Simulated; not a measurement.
Results of G0W0@PBEsol (unnamed code hard PAW, contour deformation, complete-basis limit) for CaCl2 (Pnnm, No. 58).

Settings: largest k mesh 4×2×4 (not extrapolated in the mesh).

Cell (measured lattice):

Space group Pnnm (No. 58); a = 6.240 Å, b = 6.430 Å, c = 4.200 Å, α = 90.00°, β = 90.00°, γ = 90.00°

```json
[
 {"atom": "Ca", "site": "2a", "symmetry": "..2/m", "x": "0.0000", "y": "0.0000", "z": "0.0000"},
 {"atom": "Cl", "site": "4g", "symmetry": "..m", "x": "0.2750", "y": "0.3250", "z": "0.0000"}
]
```

### Question
Give the computed band gap.

### Answer

band gap: 8.27 eV (direct)

Measured, for comparison: band gap 6.9 eV (temperature not stated, not corrected to a static lattice; as tabulated in Aguado et al. (1999), arXiv:cond-mat/9901145). Computed (rounded) less measured: band gap +1.37 eV.

Note: cell and atoms aren't relaxed at this level; the gap holds a correction of +0.37 eV to the complete basis.

The computed numbers hold no vibrational or temperature effects.

The result took very roughly 90 core-minutes.
